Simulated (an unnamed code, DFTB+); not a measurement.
**Loss of CH4: C4H4O2 → C3O2 + CH4**

Species: C4H4O2 (diketene) `C=C1CC(=O)O1`, singlet; C3O2 (carbon suboxide) `O=C=C=C=O`, singlet; CH4 (methane) `C`, singlet. This is a balance of energies; it says nothing on the path, which may need atoms to shift.

Shapes, held fixed at every level: PBE0-D4/def2-TZVP. Programs: unnamed code, DFTB+ 25.1. The zero-point and thermal change to 298 K, harmonic and unscaled (PBE0-D4/def2-TZVP), is -7.5 kJ/mol.

**The experiment to reproduce.** Tabulated heats of formation (Active Thermochemical Tables, CRC Handbook of Chemistry and Physics): C4H4O2 -190.3 (CRC); C3O2 -95.6 (ATcT); CH4 -74.5 (ATcT) kJ/mol, which give ΔH(298 K) = +20.2 kJ/mol.

| level | kind | ΔH (kJ/mol) | computed − measured |
| --- | --- | --- | --- |
| DFTB1 | semi-empirical | -37.8 | -57.9 |
| HF/def2-TZVPP | Hartree–Fock | +17.4 | -2.8 |
| BHLYP-D4/def2-TZVPP | global hybrid | +21.3 | +1.1 |
| PBE0-D4/def2-TZVPP | global hybrid | +27.0 | +6.8 |
| wB97X-V/def2-TZVPP | range-separated hybrid | +44.5 | +24.4 |
| B2PLYP/def2-TZVPP | double hybrid | -20.4 | -40.5 |
| MP2/def2-TZVPP | perturbation theory | -2.3 | -22.5 |
| CCSD(T)/def2-SVP | coupled cluster or CI | +12.4 | -7.8 |
| CCSD(T)/CBS estimate | coupled cluster or CI | +29.6 | +9.4 |

Nearest: BHLYP-D4/def2-TZVPP (+1.1); farthest: DFTB1 (-57.9). 5 of 9 levels lie within 10 kJ/mol. The wrong sign comes from DFTB1, B2PLYP/def2-TZVPP, MP2/def2-TZVPP. The CBS estimate extrapolates MP2 from def2-TZVPP and def2-QZVPP and adds CCSD(T) − MP2 in the triple-zeta set, cores frozen.

Timing: PBE0-D4/def2-TZVP vibrational analysis in the unnamed code (3 runs), 1.7 s to 2.5 min each on 2 to 4 threads. The times give a sense of scale. Some hosts were shared, and the unnamed code was a development build.
